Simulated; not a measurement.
We consider 1T (CdI2-type) SnS2, described by r²SCAN0 (plane waves, PAW).

Settings: plane-wave cutoff 520 eV, 9×9×4 k mesh (along the axes of the cell as run), Fermi–Dirac smearing 0.01 eV, scalar-relativistic PAW data made under PBE.

Cell (relaxed at this level):

```cif
data_S2Sn
_chemical_formula_sum 'Sn1 S2'
_space_group_name_H-M_alt 'P 1'
_space_group_IT_number 1
_cell_length_a 3.64762
_cell_length_b 3.64762
_cell_length_c 6.28908
_cell_angle_alpha 90.000
_cell_angle_beta 90.000
_cell_angle_gamma 120.000
loop_
_space_group_symop_operation_xyz
  'x, y, z'
loop_
_atom_site_label
_atom_site_type_symbol
_atom_site_fract_x
_atom_site_fract_y
_atom_site_fract_z
_atom_site_occupancy
Sn1 Sn 0.00000 0.00000 0.00000 1
S1 S 0.33333 0.66667 0.22934 1
S2 S 0.66667 0.33333 0.77066 1
```

Task: Give the computed band gap, smallest direct gap on the k points sampled and Γ–Γ gap.

Result: 
- band gap: 3.42 eV
- smallest direct gap on the k points sampled: 3.74 eV
- Γ–Γ gap: 4.30 eV

Measured, for comparison: band gap 2.18 eV (temperature not stated, not corrected to a static lattice, indirect; as tabulated in Gonzalez and Oleynik (2016), arXiv:1609.04381).

Note: the cell comes from a level without a dispersion term, which matters for the spacing of layers, chains or molecules; the cell has widely spaced layers and the level no dispersion term, so their spacing and the moduli can rest on weak binding.

Spin–orbit coupling is not included.

The result took about 90 core-minutes (a rough figure).

The program is a quantum-chemistry and plane-wave code.
